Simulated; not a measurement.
Lattice thermal conductivity (direction average) of AlAs (zinc blende, F-43m) from the phonon Boltzmann equation with three-phonon and isotope scattering, LDA density-functional theory (plane waves, PAW); third-order constants from a 54-atom supercell out to 5.1 Å, harmonic mesh 6×6×6, k mesh 6×6×6, scattering mesh 15×15×15. Dynamical quadrupoles are not included, which affects long acoustic waves in this non-centrosymmetric crystal.

```tsv
T (K)	κ (W/m/K)
200	142
250	110
300	90.0
400	66.4
500	52.7
600	43.8
800	32.7
1000	?
```

Problem. Fit a power law y = A x^b to κ (y) against T (x) over the rows shown, predict the withheld row, and say how far to trust it.

Solution. With u = ln x and v = ln y, the means are 5.973 and 4.226, Σ(u−ū)(v−v̄) = -1.559 and Σ(u−ū)² = 1.476, so the slope is -1.06 and the intercept 10.53. The largest residual of the fit is 2.4. At x = 1000 it predicts 25.5; the computed value is 26.1, so the extrapolation misses by -0.6 (-2.2 %). The form of the fit is imposed, not derived, and one withheld row is a single test of it.

Computed at 300 K against measurement: lattice thermal conductivity 90 computed, 98 measured W/(m K) (-8 %; Cormac Toher, Corey Oses, Jose J. Plata et al., Physical Review Materials (2017), arXiv:1611.05714).  

Supercell, cutoff and meshes were set by a common rule and not converged for this crystal in particular.

The crystal is held in this phase throughout; melting and phase transitions are not modelled.

The program is a first-principles code.
